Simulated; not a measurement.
**B₂HF (triplet): PBE, BLYP, r2SCAN, B97M-V, PBE0, B3LYP over vertical spin and charge gaps, def2-QZVPP**

Aim: run B₂HF (triplet) with these functionals over vertical spin and charge gaps, and hold them against the top wave-function level at the same points.

Program: an electronic-structure code, Gaussian basis. Level of theory: def2-QZVPP, all electrons in the functionals. These are calculated values, not measurements.

Plan: PBE, BLYP, r2SCAN, B97M-V, PBE0, B3LYP, at charge 0, triplet; charge 0, singlet; charge 0, quintet; charge 1, doublet; charge 1, quartet.

2 further runs of the same task are left out: 2 set aside as unsound or not needed.

### Step 1. The system

The geometry is a PBE0/def2-TZVP stationary point (not a proven minimum).

4 atoms, charge 0, spin multiplicity 3.

Atoms are counted from 1 here; the program's logs count them from 0.

Bond lengths: B1–B2 1.633 Å, B2–F3 1.328 Å, B2–H4 1.205 Å. Angles: B1–B2–F3 125.5°, B1–B2–H4 114.3°, F3–B2–H4 120.2°.

No dispersion term is added; B97M-V holds VV10 nonlocal correlation. B3LYP takes the VWN-RPA correlation.

The geometry shown and the zero of energy belong to the point charge 0, triplet. The yardstick, UCCSD(T), and other wave-function levels (R restricted, U unrestricted, valence and pair active spaces) come from earlier runs.

### Step 2. PBE, charge 0, triplet

Contents of in.yaml:

```yaml
crystal:
  periodic: [false, false, false]
  atoms:
    - {symbol: B, position_ang: [0.000000, -0.285996, 1.615495]}
    - {symbol: B, position_ang: [0.000000, 0.444539, 0.154784]}
    - {symbol: F, position_ang: [0.000000, -0.177695, -1.018097]}
    - {symbol: H, position_ang: [0.000000, 1.648828, 0.202133]}
basis:
  gaussian: {orbitals: "def2-QZVPP.json"}
magnetization: {spin_polarized: true, initial_magnetization: 2}
hamiltonian: {xc: {name: PBE}}
output: {orbitals: {seedname: orbitals}}
```

The run is started by

```console
$ dft run in.yaml --threads 1 --pin off --events-out ev --progress --plain --max-ram 2393MiB
```

Output, shortened:

```text
Functional definition: PBE
  name "PBE"
  cite "Perdew, Burke & Ernzerhof, Phys. Rev. Lett. 77, 3865 (1996) doi:10.1103/PhysRevLett.77.3865"
  parent pbe
[...]
639 factors; their error is unknown
[...]
mean field -4079.19018016 eV, -149.9074741466 hartree, gradient 7.7e-5 eV, S^2 2.002639; 3 other end points of the search recorded, 0 dependent functions left out
reference -4079.19022436 eV, -149.9074757707 hartree; 11, 9 occupied and 190, 192 virtual orbitals, 639 factors
Total energy: -4079.19022436 eV, -149.9074757707 hartree
```

Wall time 7 s (1 thread of Arm Neoverse V2, shared host); peak memory 0.3 GiB.

From the report: ⟨S²⟩ of the determinant 2.003 (pure triplet: 2.00).

### Step 3. PBE, charge 0, singlet

in.yaml, as its differences from that of step 2:

```diff
@@ -9,3 +9,3 @@
   gaussian: {orbitals: "def2-QZVPP.json"}
-magnetization: {spin_polarized: true, initial_magnetization: 2}
+magnetization: {spin_polarized: true, initial_magnetization: 0}
 hamiltonian: {xc: {name: PBE}}
```

The command is unchanged.

Output, shortened:

```text
Functional definition: PBE
  name "PBE"
  cite "Perdew, Burke & Ernzerhof, Phys. Rev. Lett. 77, 3865 (1996) doi:10.1103/PhysRevLett.77.3865"
  parent pbe
[...]
639 factors; their error is unknown
[...]
mean field -4079.02196410 eV, -149.9012923202 hartree, gradient 7.9e-6 eV, S^2 0.895276; 16 other end points of the search recorded, 0 dependent functions left out
reference -4079.02200454 eV, -149.9012938065 hartree; 10, 10 occupied and 191, 191 virtual orbitals, 639 factors
Total energy: -4079.02200454 eV, -149.9012938065 hartree
```

It took 34 s on 1 thread of Arm Neoverse V2, shared host; peak memory 0.38 GiB.

From the report: ⟨S²⟩ of the determinant 0.895 (pure singlet: 0.00). The determinant is far from a pure spin state, so its energy mixes those of several spin states (harmless only where they are near-degenerate, as at dissociation).

From charge 0, triplet: +16.2 kJ/mol.

### Step 4. PBE, charge 0, quintet

in.yaml, as its differences from that of step 3:

```diff
@@ -9,3 +9,3 @@
   gaussian: {orbitals: "def2-QZVPP.json"}
-magnetization: {spin_polarized: true, initial_magnetization: 0}
+magnetization: {spin_polarized: true, initial_magnetization: 4}
 hamiltonian: {xc: {name: PBE}}
```

Launched as before.

Output, shortened:

```text
Functional definition: PBE
  name "PBE"
  cite "Perdew, Burke & Ernzerhof, Phys. Rev. Lett. 77, 3865 (1996) doi:10.1103/PhysRevLett.77.3865"
  parent pbe
[...]
639 factors; their error is unknown
[...]
mean field -4075.33420305 eV, -149.7657696014 hartree, gradient 5.4e-5 eV, S^2 6.002230; 0 other end points of the search recorded, 0 dependent functions left out
reference -4075.33425500 eV, -149.7657715105 hartree; 12, 8 occupied and 189, 193 virtual orbitals, 639 factors
Total energy: -4075.33425500 eV, -149.7657715105 hartree
```

Run time: 2.9 s. Hardware: 1 thread of Arm Neoverse V2, shared host.

From the report: ⟨S²⟩ of the determinant 6.002 (pure quintet: 6.00).

From charge 0, triplet: +372.0 kJ/mol.

### Step 5. PBE, charge 1, doublet

in.yaml, as its differences from that of step 4:

```diff
@@ -9,3 +9,4 @@
   gaussian: {orbitals: "def2-QZVPP.json"}
-magnetization: {spin_polarized: true, initial_magnetization: 4}
+total_charge: 1
+magnetization: {spin_polarized: true, initial_magnetization: 1}
 hamiltonian: {xc: {name: PBE}}
```

The command is unchanged.

Output, shortened:

```text
Functional definition: PBE
  name "PBE"
  cite "Perdew, Burke & Ernzerhof, Phys. Rev. Lett. 77, 3865 (1996) doi:10.1103/PhysRevLett.77.3865"
  parent pbe
[...]
639 factors; their error is unknown
[...]
mean field -4069.97929487 eV, -149.5689803554 hartree, gradient 7.9e-6 eV, S^2 0.752055; 5 other end points of the search recorded, 0 dependent functions left out
reference -4069.97933091 eV, -149.5689816798 hartree; 10, 9 occupied and 191, 192 virtual orbitals, 639 factors
Total energy: -4069.97933091 eV, -149.5689816798 hartree
```

Run time: 11 s. Hardware: 1 thread of Arm Neoverse V2, shared host; peak memory 0.3 GiB.

From the report: ⟨S²⟩ of the determinant 0.752 (pure doublet: 0.75).

From charge 0, triplet: +888.7 kJ/mol.

### Step 6. PBE, charge 1, quartet

in.yaml, as its differences from that of step 5:

```diff
@@ -10,3 +10,3 @@
 total_charge: 1
-magnetization: {spin_polarized: true, initial_magnetization: 1}
+magnetization: {spin_polarized: true, initial_magnetization: 3}
 hamiltonian: {xc: {name: PBE}}
```

The command is unchanged.

Output, shortened:

```text
Functional definition: PBE
  name "PBE"
  cite "Perdew, Burke & Ernzerhof, Phys. Rev. Lett. 77, 3865 (1996) doi:10.1103/PhysRevLett.77.3865"
  parent pbe
[...]
639 factors; their error is unknown
[...]
mean field -4067.39301112 eV, -149.4739361806 hartree, gradient 1.6e-5 eV, S^2 3.753200; 3 other end points of the search recorded, 0 dependent functions left out
reference -4067.39305307 eV, -149.4739377222 hartree; 11, 8 occupied and 190, 193 virtual orbitals, 639 factors
Total energy: -4067.39305307 eV, -149.4739377222 hartree
```

Run time: 7 s. Hardware: 1 thread of Arm Neoverse V2, shared host; peak memory 0.3 GiB.

From the report: ⟨S²⟩ of the determinant 3.753 (pure quartet: 3.75).

From charge 0, triplet: +1138.3 kJ/mol.

### Step 7. BLYP, charge 0, triplet

in.yaml, as its differences from that of step 6:

```diff
@@ -9,5 +9,3 @@
   gaussian: {orbitals: "def2-QZVPP.json"}
-total_charge: 1
-magnetization: {spin_polarized: true, initial_magnetization: 3}
-hamiltonian: {xc: {name: PBE}}
-output: {orbitals: {seedname: orbitals}}
+magnetization: {spin_polarized: true, initial_magnetization: 2}
+hamiltonian: {xc: {name: BLYP}}
```

The command is unchanged.

Output, shortened:

```text
Functional definition: BLYP
  name "BLYP"
  cite "Becke, Phys. Rev. A 38, 3098 (1988) doi:10.1103/PhysRevA.38.3098"
  cite "Lee, Yang & Parr, Phys. Rev. B 37, 785 (1988) doi:10.1103/PhysRevB.37.785"
[...]
639 factors; their error is unknown
[...]
mean field -4083.37759171 eV, -150.0613586827 hartree, gradient 5.6e-6 eV, S^2 2.002356; 3 other end points of the search recorded, 0 dependent functions left out
reference -4083.37787903 eV, -150.0613692416 hartree; 11, 9 occupied and 190, 192 virtual orbitals, 639 factors
Total energy: -4083.37787903 eV, -150.0613692416 hartree
```

Run time: 8.5 s. Hardware: 1 thread of Arm Neoverse V2, shared host; peak memory 0.3 GiB.

From the report: ⟨S²⟩ of the determinant 2.002 (pure triplet: 2.00).

### Step 8. BLYP, charge 0, singlet

in.yaml, as its differences from that of step 7:

```diff
@@ -9,3 +9,3 @@
   gaussian: {orbitals: "def2-QZVPP.json"}
-magnetization: {spin_polarized: true, initial_magnetization: 2}
+magnetization: {spin_polarized: true, initial_magnetization: 0}
 hamiltonian: {xc: {name: BLYP}}
```

Same command.

Output, shortened:

```text
Functional definition: BLYP
  name "BLYP"
  cite "Becke, Phys. Rev. A 38, 3098 (1988) doi:10.1103/PhysRevA.38.3098"
  cite "Lee, Yang & Parr, Phys. Rev. B 37, 785 (1988) doi:10.1103/PhysRevB.37.785"
[...]
639 factors; their error is unknown
[...]
mean field -4083.31721714 eV, -150.0591399581 hartree, gradient 1.5e-5 eV, S^2 0.852127; 15 other end points of the search recorded, 0 dependent functions left out
reference -4083.31749861 eV, -150.0591503020 hartree; 10, 10 occupied and 191, 191 virtual orbitals, 639 factors
Total energy: -4083.31749861 eV, -150.0591503020 hartree
```

It took 36 s on 1 thread of Arm Neoverse V2, shared host; peak memory 0.38 GiB.

From the report: ⟨S²⟩ of the determinant 0.852 (pure singlet: 0.00). The determinant is far from a pure spin state, so its energy mixes those of several spin states (harmless only where they are near-degenerate, as at dissociation).

From charge 0, triplet: +5.8 kJ/mol.

### Step 9. BLYP, charge 0, quintet

in.yaml, as its differences from that of step 8:

```diff
@@ -9,3 +9,3 @@
   gaussian: {orbitals: "def2-QZVPP.json"}
-magnetization: {spin_polarized: true, initial_magnetization: 0}
+magnetization: {spin_polarized: true, initial_magnetization: 4}
 hamiltonian: {xc: {name: BLYP}}
```

Launched as before.

Output, shortened:

```text
Functional definition: BLYP
  name "BLYP"
  cite "Becke, Phys. Rev. A 38, 3098 (1988) doi:10.1103/PhysRevA.38.3098"
  cite "Lee, Yang & Parr, Phys. Rev. B 37, 785 (1988) doi:10.1103/PhysRevB.37.785"
[...]
639 factors; their error is unknown
[...]
mean field -4079.19846932 eV, -149.9077787676 hartree, gradient 6.9e-6 eV, S^2 6.002466; 0 other end points of the search recorded, 0 dependent functions left out
reference -4079.19877077 eV, -149.9077898456 hartree; 12, 8 occupied and 189, 193 virtual orbitals, 639 factors
Total energy: -4079.19877077 eV, -149.9077898456 hartree
```

Run time: 3.6 s. Hardware: 1 thread of Arm Neoverse V2, shared host.

From the report: ⟨S²⟩ of the determinant 6.002 (pure quintet: 6.00).

From charge 0, triplet: +403.2 kJ/mol.

### Step 10. BLYP, charge 1, doublet

in.yaml, as its differences from that of step 9:

```diff
@@ -9,3 +9,4 @@
   gaussian: {orbitals: "def2-QZVPP.json"}
-magnetization: {spin_polarized: true, initial_magnetization: 4}
+total_charge: 1
+magnetization: {spin_polarized: true, initial_magnetization: 1}
 hamiltonian: {xc: {name: BLYP}}
```

Same command.

Output, shortened:

```text
Functional definition: BLYP
  name "BLYP"
  cite "Becke, Phys. Rev. A 38, 3098 (1988) doi:10.1103/PhysRevA.38.3098"
  cite "Lee, Yang & Parr, Phys. Rev. B 37, 785 (1988) doi:10.1103/PhysRevB.37.785"
[...]
639 factors; their error is unknown
[...]
mean field -4074.39195001 eV, -149.7311424409 hartree, gradient 7.0e-5 eV, S^2 0.751914; 3 other end points of the search recorded, 0 dependent functions left out
reference -4074.39221950 eV, -149.7311523445 hartree; 10, 9 occupied and 191, 192 virtual orbitals, 639 factors
Total energy: -4074.39221950 eV, -149.7311523445 hartree
```

It took 11 s on 1 thread of Arm Neoverse V2, shared host; peak memory 0.3 GiB.

From the report: ⟨S²⟩ of the determinant 0.752 (pure doublet: 0.75).

From charge 0, triplet: +867.0 kJ/mol.

### Step 11. BLYP, charge 1, quartet

in.yaml, as its differences from that of step 10:

```diff
@@ -10,3 +10,3 @@
 total_charge: 1
-magnetization: {spin_polarized: true, initial_magnetization: 1}
+magnetization: {spin_polarized: true, initial_magnetization: 3}
 hamiltonian: {xc: {name: BLYP}}
```

Same command.

Output, shortened:

```text
Functional definition: BLYP
  name "BLYP"
  cite "Becke, Phys. Rev. A 38, 3098 (1988) doi:10.1103/PhysRevA.38.3098"
  cite "Lee, Yang & Parr, Phys. Rev. B 37, 785 (1988) doi:10.1103/PhysRevB.37.785"
[...]
639 factors; their error is unknown
[...]
mean field -4071.61110655 eV, -149.6289483285 hartree, gradient 1.9e-5 eV, S^2 3.753380; 4 other end points of the search recorded, 0 dependent functions left out
reference -4071.61138730 eV, -149.6289586460 hartree; 11, 8 occupied and 190, 193 virtual orbitals, 639 factors
Total energy: -4071.61138730 eV, -149.6289586460 hartree
```

Wall time 8.5 s (1 thread of Arm Neoverse V2, shared host); peak memory 0.3 GiB.

From the report: ⟨S²⟩ of the determinant 3.753 (pure quartet: 3.75).

From charge 0, triplet: +1135.3 kJ/mol.

### Step 12. r2SCAN, charge 0, triplet

in.yaml, as its differences from that of step 11:

```diff
@@ -9,4 +9,3 @@
   gaussian: {orbitals: "def2-QZVPP.json"}
-total_charge: 1
-magnetization: {spin_polarized: true, initial_magnetization: 3}
-hamiltonian: {xc: {name: BLYP}}
+magnetization: {spin_polarized: true, initial_magnetization: 2}
+hamiltonian: {xc: {name: r2SCAN}}
```

Same command.

Output, shortened:

```text
Functional definition: r2SCAN
  name "r2SCAN"
  cite "Furness, Kaplan, Ning, Perdew & Sun, J. Phys. Chem. Lett. 11, 8208 (2020) doi:10.1021/acs.jpclett.0c02405"
  cite "Furness, Kaplan, Ning, Perdew & Sun, J. Phys. Chem. Lett. 11, 9248 (2020) doi:10.1021/acs.jpclett.0c03077"
  parent r2scan
[...]
639 factors; their error is unknown
[...]
mean field -4082.14145384 eV, -150.0159314538 hartree, gradient 9.3e-6 eV, S^2 2.004952; 2 other end points of the search recorded, 0 dependent functions left out
reference -4082.14147102 eV, -150.0159320852 hartree; 11, 9 occupied and 190, 192 virtual orbitals, 639 factors
Total energy: -4082.14147102 eV, -150.0159320852 hartree
```

It took 9 s on 1 thread of Arm Neoverse V2, shared host; peak memory 0.33 GiB.

From the report: ⟨S²⟩ of the determinant 2.005 (pure triplet: 2.00).

### Step 13. r2SCAN, charge 0, singlet

in.yaml, as its differences from that of step 12:

```diff
@@ -9,3 +9,3 @@
   gaussian: {orbitals: "def2-QZVPP.json"}
-magnetization: {spin_polarized: true, initial_magnetization: 2}
+magnetization: {spin_polarized: true, initial_magnetization: 0}
 hamiltonian: {xc: {name: r2SCAN}}
```

The command is unchanged.

Output, shortened:

```text
Functional definition: r2SCAN
  name "r2SCAN"
  cite "Furness, Kaplan, Ning, Perdew & Sun, J. Phys. Chem. Lett. 11, 8208 (2020) doi:10.1021/acs.jpclett.0c02405"
  cite "Furness, Kaplan, Ning, Perdew & Sun, J. Phys. Chem. Lett. 11, 9248 (2020) doi:10.1021/acs.jpclett.0c03077"
  parent r2scan
[...]
639 factors; their error is unknown
[...]
mean field -4081.90337986 eV, -150.0071823963 hartree, gradient 4.2e-6 eV, S^2 0.927491; 13 other end points of the search recorded, 0 dependent functions left out
reference -4081.90339574 eV, -150.0071829801 hartree; 10, 10 occupied and 191, 191 virtual orbitals, 639 factors
Total energy: -4081.90339574 eV, -150.0071829801 hartree
```

It took 68 s on 1 thread of Arm Neoverse V2, shared host; peak memory 0.48 GiB.

From the report: ⟨S²⟩ of the determinant 0.927 (pure singlet: 0.00). The determinant is far from a pure spin state, so its energy mixes those of several spin states (harmless only where they are near-degenerate, as at dissociation).

From charge 0, triplet: +23.0 kJ/mol.

### Step 14. r2SCAN, charge 0, quintet

in.yaml, as its differences from that of step 13:

```diff
@@ -9,3 +9,3 @@
   gaussian: {orbitals: "def2-QZVPP.json"}
-magnetization: {spin_polarized: true, initial_magnetization: 0}
+magnetization: {spin_polarized: true, initial_magnetization: 4}
 hamiltonian: {xc: {name: r2SCAN}}
```

Same command.

Output, shortened:

```text
Functional definition: r2SCAN
  name "r2SCAN"
  cite "Furness, Kaplan, Ning, Perdew & Sun, J. Phys. Chem. Lett. 11, 8208 (2020) doi:10.1021/acs.jpclett.0c02405"
  cite "Furness, Kaplan, Ning, Perdew & Sun, J. Phys. Chem. Lett. 11, 9248 (2020) doi:10.1021/acs.jpclett.0c03077"
  parent r2scan
[...]
639 factors; their error is unknown
[...]
mean field -4078.38447087 eV, -149.8778648762 hartree, gradient 4.3e-5 eV, S^2 6.005285; 0 other end points of the search recorded, 0 dependent functions left out
reference -4078.38449068 eV, -149.8778656042 hartree; 12, 8 occupied and 189, 193 virtual orbitals, 639 factors
Total energy: -4078.38449068 eV, -149.8778656042 hartree
```

Run time: 6.5 s. Hardware: 1 thread of Arm Neoverse V2, shared host.

From the report: ⟨S²⟩ of the determinant 6.005 (pure quintet: 6.00).

From charge 0, triplet: +362.5 kJ/mol.

### Step 15. r2SCAN, charge 1, doublet

in.yaml, as its differences from that of step 14:

```diff
@@ -9,3 +9,4 @@
   gaussian: {orbitals: "def2-QZVPP.json"}
-magnetization: {spin_polarized: true, initial_magnetization: 4}
+total_charge: 1
+magnetization: {spin_polarized: true, initial_magnetization: 1}
 hamiltonian: {xc: {name: r2SCAN}}
```

Same command.

Output, shortened:

```text
Functional definition: r2SCAN
  name "r2SCAN"
  cite "Furness, Kaplan, Ning, Perdew & Sun, J. Phys. Chem. Lett. 11, 8208 (2020) doi:10.1021/acs.jpclett.0c02405"
  cite "Furness, Kaplan, Ning, Perdew & Sun, J. Phys. Chem. Lett. 11, 9248 (2020) doi:10.1021/acs.jpclett.0c03077"
  parent r2scan
[...]
639 factors; their error is unknown
[...]
mean field -4072.81014778 eV, -149.6730122812 hartree, gradient 7.2e-5 eV, S^2 0.754125; 3 other end points of the search recorded, 0 dependent functions left out
reference -4072.81015961 eV, -149.6730127159 hartree; 10, 9 occupied and 191, 192 virtual orbitals, 639 factors
Total energy: -4072.81015961 eV, -149.6730127159 hartree
```

Run time: 17 s. Hardware: 1 thread of Arm Neoverse V2, shared host; peak memory 0.36 GiB.

From the report: ⟨S²⟩ of the determinant 0.754 (pure doublet: 0.75).

From charge 0, triplet: +900.3 kJ/mol.

### Step 16. r2SCAN, charge 1, quartet

in.yaml, as its differences from that of step 15:

```diff
@@ -10,3 +10,3 @@
 total_charge: 1
-magnetization: {spin_polarized: true, initial_magnetization: 1}
+magnetization: {spin_polarized: true, initial_magnetization: 3}
 hamiltonian: {xc: {name: r2SCAN}}
```

Launched as before.

Output, shortened:

```text
Functional definition: r2SCAN
  name "r2SCAN"
  cite "Furness, Kaplan, Ning, Perdew & Sun, J. Phys. Chem. Lett. 11, 8208 (2020) doi:10.1021/acs.jpclett.0c02405"
  cite "Furness, Kaplan, Ning, Perdew & Sun, J. Phys. Chem. Lett. 11, 9248 (2020) doi:10.1021/acs.jpclett.0c03077"
  parent r2scan
[...]
639 factors; their error is unknown
[...]
mean field -4070.31776595 eV, -149.5814189381 hartree, gradient 1.5e-5 eV, S^2 3.758096; 1 other end points of the search recorded, 0 dependent functions left out
reference -4070.31777897 eV, -149.5814194167 hartree; 11, 8 occupied and 190, 193 virtual orbitals, 639 factors
Total energy: -4070.31777897 eV, -149.5814194167 hartree
```

It took 9 s on 1 thread of Arm Neoverse V2, shared host; peak memory 0.34 GiB.

From the report: ⟨S²⟩ of the determinant 3.758 (pure quartet: 3.75).

From charge 0, triplet: +1140.8 kJ/mol.

### Step 17. B97M-V, charge 0, triplet

in.yaml, as its differences from that of step 16:

```diff
@@ -9,4 +9,3 @@
   gaussian: {orbitals: "def2-QZVPP.json"}
-total_charge: 1
-magnetization: {spin_polarized: true, initial_magnetization: 3}
-hamiltonian: {xc: {name: r2SCAN}}
+magnetization: {spin_polarized: true, initial_magnetization: 2}
+hamiltonian: {xc: {name: B97M-V}}
```

Launched as before.

Output, shortened:

```text
Functional definition: B97M-V
  name "B97M-V"
  cite "Mardirossian & Head-Gordon, J. Chem. Phys. 142, 074111 (2015) doi:10.1063/1.4907719"
  cite "Becke, J. Chem. Phys. 107, 8554 (1997) doi:10.1063/1.475007"
  cite "Vydrov & Van Voorhis, J. Chem. Phys. 133, 244103 (2010) doi:10.1063/1.3521275"
  # Of w^i u^j: cxij and so on, Table III.
[...]
  gx(w, u) = cx00 + cx01*u + cx02*u^2 + (cx10 + cx11*u)*w
[...]
  gos(w, u) = cos00 + cos01*u + cos03*u^3 + cos10*w + cos32*w^3*u^2
[...]
      + integral(e_c_pw_mod_opposite_spin*gos(b97_w_opposite, b97_u_opposite)) + vv10(b, c)
639 factors; their error is unknown
[...]
mean field -4083.71436336 eV, -150.0737348125 hartree, gradient 5.1e-5 eV, S^2 2.003816; 3 other end points of the search recorded, 0 dependent functions left out
reference -4083.71442666 eV, -150.0737371387 hartree; 11, 9 occupied and 190, 192 virtual orbitals, 639 factors
Total energy: -4083.71442666 eV, -150.0737371387 hartree
```

Run time: 23 s. Hardware: 1 thread of Arm Neoverse V2, shared host; peak memory 0.41 GiB.

From the report: ⟨S²⟩ of the determinant 2.004 (pure triplet: 2.00).

### Step 18. B97M-V, charge 0, singlet

in.yaml, as its differences from that of step 17:

```diff
@@ -9,3 +9,3 @@
   gaussian: {orbitals: "def2-QZVPP.json"}
-magnetization: {spin_polarized: true, initial_magnetization: 2}
+magnetization: {spin_polarized: true, initial_magnetization: 0}
 hamiltonian: {xc: {name: B97M-V}}
```

Launched as before.

Output, shortened:

```text
Functional definition: B97M-V
  name "B97M-V"
  cite "Mardirossian & Head-Gordon, J. Chem. Phys. 142, 074111 (2015) doi:10.1063/1.4907719"
  cite "Becke, J. Chem. Phys. 107, 8554 (1997) doi:10.1063/1.475007"
  cite "Vydrov & Van Voorhis, J. Chem. Phys. 133, 244103 (2010) doi:10.1063/1.3521275"
  # Of w^i u^j: cxij and so on, Table III.
[...]
  gx(w, u) = cx00 + cx01*u + cx02*u^2 + (cx10 + cx11*u)*w
[...]
  gos(w, u) = cos00 + cos01*u + cos03*u^3 + cos10*w + cos32*w^3*u^2
[...]
      + integral(e_c_pw_mod_opposite_spin*gos(b97_w_opposite, b97_u_opposite)) + vv10(b, c)
639 factors; their error is unknown
[...]
mean field -4083.45064442 eV, -150.0640433203 hartree, gradient 4.1e-6 eV, S^2 0.774024; 9 other end points of the search recorded, 0 dependent functions left out
reference -4083.45070299 eV, -150.0640454725 hartree; 10, 10 occupied and 191, 191 virtual orbitals, 639 factors
Total energy: -4083.45070299 eV, -150.0640454725 hartree
```

It took 2.5 min on 1 thread of Arm Neoverse V2, shared host; peak memory 0.56 GiB.

From the report: ⟨S²⟩ of the determinant 0.774 (pure singlet: 0.00). The determinant is far from a pure spin state, so its energy mixes those of several spin states (harmless only where they are near-degenerate, as at dissociation).

From charge 0, triplet: +25.4 kJ/mol.

[end of part 1 of 2]
